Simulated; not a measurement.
**Data sheet: NbSi$_{2}$ (DFT)**

NbSi2:
```yaml
crystal:
  lattice:
    - [4.76913, 0.00000, 0.00000]
    - [-2.38457, 4.13019, 0.00000]
    - [0.00000, 0.00000, 6.57149]
  atoms:
    - { symbol: Nb, position: [0.50000, 0.00000, 0.50000] }
    - { symbol: Nb, position: [0.50000, 0.50000, 0.83333] }
    - { symbol: Nb, position: [0.00000, 0.50000, 0.16667] }
    - { symbol: Si, position: [0.15949, 0.31898, 0.50000] }
    - { symbol: Si, position: [0.84051, 0.15949, 0.83333] }
    - { symbol: Si, position: [0.68102, 0.84051, 0.16667] }
    - { symbol: Si, position: [0.84051, 0.68102, 0.50000] }
    - { symbol: Si, position: [0.15949, 0.84051, 0.83333] }
    - { symbol: Si, position: [0.31898, 0.15949, 0.16667] }
```

Space group P6_222 (No. 180); conventional cell a = 4.7691 Å, b = 4.7691 Å, c = 6.5715 Å, α = 90.00°, β = 90.00°, γ = 120.00°.

Method: DFT-PBEsol with PAW potentials. The cell and atoms are relaxed at this level. Other levels are named where they apply.

**Cell and energy**

```
Item                                                           Value
-----------------------------------------------------  -------------
Volume per atom                                             14.38 Å³
Density                                                   5.74 g/cm³
Formation energy from the elements (no fitted shifts)  -660 meV/atom
```

**Electronic structure**

```
Item                                                                        Result
------------------------------------  --------------------------------------------
Electronic character                                             metallic (no gap)
Density of states at the Fermi level  0.39 states/eV per atom (mean over ±0.08 eV)
Gap with spin–orbit coupling                                       none (metallic)
```

**Mechanics**

```
Item                                                                                           Result
--------------------------------------------  -------------------------------------------------------
Bulk modulus (Birch–Murnaghan fit)                                                            186 GPa
Pressure derivative B′                                                                            4.3
Elastic constants (relaxed ions, GPa)         C11 = 373, C12 = 73.2, C13 = 85.2, C33 = 461, C44 = 138
Mechanical stability                                           stable (all eigenvalues of C positive)
Hill bulk and shear moduli                                                            187 and 149 GPa
Young's modulus                                                                               353 GPa
Poisson's ratio                                                                                  0.19
Debye temperature from the elastic constants                                                    687 K
```

**Phonons**

```
Item                                            Value
-----------------------------  ----------------------
Highest zone-centre frequency                398 cm⁻¹
Zone-centre stability          no imaginary mode at Γ
```

Measured values beside these (the calculation is for a static lattice, so differences also hold thermal and zero-point effects unless the basis says static lattice):

```tsv
quantity	measured	PBEsol	basis and source
C44 (GPa)	145	138	room temperature; as given in Elastic properties of C40 NbSi2, Phil. Mag. B, doi 10.1080/13642819508239040
ΔH_f (eV/atom)	-0.56	-0.66	room temperature; 298 K; as given in Amanda Wang, Ryan Kingsbury, Matthew McDermott et al., Scientific Reports (2021), doi:10.1038/s41598-021-94550-5
```

Symmetry was held in the PBEsol relaxation. The run is not spin-polarised. As this level gives no gap, shear constants depend on the k-mesh and smearing (Fermi–Dirac, 0.1 eV here). As this level gives no gap, phonon frequencies hold no LO–TO term and depend on the k-mesh and smearing (Fermi–Dirac, 0.1 eV here). The references are the lowest solids computed at this level, not always the standard phases. Scalar-relativistic: spin–orbit coupling is off unless named, which matters more the heavier the elements.

Potentials: the later of the program's two PAW sets.
